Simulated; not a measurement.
Problem. Rb (bcc (W type), Im-3m) is relaxed with plane-wave PAW r²SCAN. What lattice parameters of the conventional cell result?

Solution. a = 5.748 Å.

Measured, for comparison: a (Å) 5.576 [static lattice; 0 K; as given in Gábor I. Csonka, John P. Perdew, Adrienn Ruzsinszky et al., Physical Review B (2009), arXiv:0903.4037] against 5.748. The calculation is for a static lattice.

The r²SCAN relaxation kept the symmetry of its start.

Potentials: the earlier of the program's two PAW sets. The files were generated under PBE; for other functionals the program regenerates the frozen cores, and for LDA and PBEsol the local potential too.
